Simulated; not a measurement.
We consider GeS (Pnma, No. 62), described by r²SCAN (PAW).

Numerical settings: plane-wave cutoff 560 eV, 16×14×6 k mesh (along the axes of the cell as run), Fermi–Dirac smearing 0.05 eV, scalar-relativistic PAW data made under PBE.

Cell (relaxed at this level):

```yaml
crystal:
  lattice:
    - [3.58884, 0.00000, 0.00000]
    - [0.00000, 4.55003, 0.00000]
    - [0.00000, 0.00000, 10.83250]
  atoms:
    - { symbol: Ge, position: [0.25000, 0.36392, 0.37174] }
    - { symbol: Ge, position: [0.25000, 0.13608, 0.87174] }
    - { symbol: Ge, position: [0.75000, 0.63608, 0.62826] }
    - { symbol: Ge, position: [0.75000, 0.86392, 0.12826] }
    - { symbol: S, position: [0.25000, 0.51290, 0.15538] }
    - { symbol: S, position: [0.25000, 0.98710, 0.65538] }
    - { symbol: S, position: [0.75000, 0.48710, 0.84462] }
    - { symbol: S, position: [0.75000, 0.01290, 0.34462] }
```

Problem. Give the computed bulk modulus B0 and band gap.

Solution. 
- bulk modulus B0 = 18.2 GPa
- band gap = 1.36 eV (on the SCF k mesh)

Measured, for comparison: band gap 1.65 eV (room temperature, not corrected to a static lattice, our sources range from 1.58 to 1.65; as tabulated in Setten et al. (2017), arXiv:1709.07349).

Note: for a layered or molecular solid the relaxed cell lies over 5 % above the published volume, where the minimum can be shallow; the cell comes from a level without a dispersion term, which matters for the spacing of layers, chains or molecules; the volume lies 8 % above that of the published cell; the bulk modulus comes from volumes at which shape and atoms were relaxed.

Spin–orbit coupling is not included.

Static lattice: no zero-point or thermal effects.
